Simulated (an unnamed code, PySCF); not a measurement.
**Ladder of methods for the lattice constant a of zinc-blende GaP**

Reference value: 5.439 Å (measured, static lattice: zero-point anharmonic expansion removed; as tabulated in Mejia-Rodriguez and Trickey (2018), arXiv:1807.09216).

**Question.** Put these levels in order of the lattice constant a that they give for zinc-blende GaP, smallest first: Hartree–Fock (unnamed code), MP2 (PySCF), r²SCAN0 (unnamed code).

**Answer.** r²SCAN0 (5.434 Å), MP2 (5.493 ± 0.02 Å), Hartree–Fock (5.548 Å)

Errors against the reference: r²SCAN0 -0.09 %, Hartree–Fock +2.00 %, MP2 +0.99 %.

A ± on a computed value is a rough bar: the spread of its extrapolation, a floor set from checks against published values, or a statistical error. Cutoffs differ between the levels. The unnamed code's density-functional and Hartree–Fock values are scalar-relativistic unless marked +SOC, with PAW data made under PBE. The MP2 run uses pseudopotentials and leaves the Ga 3d shell out of the correlation; the bar doesn't cover this, so its error isn't that of MP2 alone.

Differences are worked out from the printed values.
